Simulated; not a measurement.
For rock-salt MgSe, BLYP (plane waves, PAW) gives:

lattice parameter a: 5.579 Å
bulk modulus: 55.2 GPa
cohesive energy: 2.84 eV/atom
band gap at the measured cell: 1.88 eV

Task: What does r²SCAN0 (plane waves, PAW) give for the same quantities?

Result: 
- lattice constant a: 5.452 Å (decreases by 2.3 %)
- bulk modulus: 68.9 GPa (grows by 25 %)
- cohesive energy: 3.54 eV/atom (grows by 0.70 eV/atom)
- band gap at the measured cell: 3.80 eV (grows by 1.92 eV)

For comparison: lattice constant a 5.46 Å (measured, room temperature, not corrected to a static lattice; as tabulated in Lucero et al. (2012), arXiv:1111.4515).

Changes are worked out from the printed values.

Unless a cell is named, each level is at its own relaxed cell (BLYP 21.71, r²SCAN0 20.26 Å³/atom).

Spin–orbit coupling is included only where a level's name says +SOC; with heavier elements it mostly lowers gaps and can invert bands. Density-functional gaps are differences of (generalised) Kohn–Sham levels.

The program's density-functional and Hartree–Fock values are scalar-relativistic unless marked +SOC, with PAW data made under PBE.
